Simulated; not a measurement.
# LuPd: computed property card

LuPd:
```
LuPd
1.0
    3.41635     0.00000     0.00000
    0.00000     3.41635     0.00000
    0.00000     0.00000     3.41635
Pd Lu
1 1
Cartesian
  1.70818   1.70818   1.70818
  0.00000   0.00000   0.00000
```

Space group Pm-3m (No. 221), CsCl type; conventional cell a = b = c = 3.416 Å, α = β = γ = 90.00°.

Method: plane-wave PAW r²SCAN. Structure relaxed to zero pressure with the same functional. Other levels are named where they apply.

Cell and energy:

- Volume per atom: 19.94 Å³
- Density: 11.72 g/cm³
- Formation energy from the elements (no fitted shifts): -93 kJ/mol of atoms

Electronic structure:

- Electronic character: metallic (no gap)
- Density of states at the Fermi level: 0.54 states/eV per atom (mean over ±0.08 eV)
- Gap with spin–orbit coupling: none (metallic)

Mechanics:

Bulk modulus (Birch–Murnaghan fit): 110 GPa
Pressure derivative B′: 4.4

Charges:

* **Bader charges**: Pd -1.59, Lu +1.59 e

Measured values beside these (the calculation is for a static lattice, so differences also hold thermal and zero-point effects unless the basis says static lattice):

```tsv
quantity	measured	r²SCAN	basis and source
ΔH_f (eV/atom)	-0.98	-0.96	room temperature; 298 K; as given in Amanda Wang, Ryan Kingsbury, Matthew McDermott et al., Scientific Reports (2021), doi:10.1038/s41598-021-94550-5
```

The workflow started from an entry of the Crystallography Open Database (COD). Its standing as an ambient phase is unchecked. The cell was relaxed with r²SCAN under the symmetry of its start; whether a distortion lowers the energy is not shown. No spin polarisation was allowed. The references are the lowest solids computed at this level, not always the standard phases. Spin–orbit coupling is left out wherever it is not named.

Potentials: the later of the program's two PAW sets.
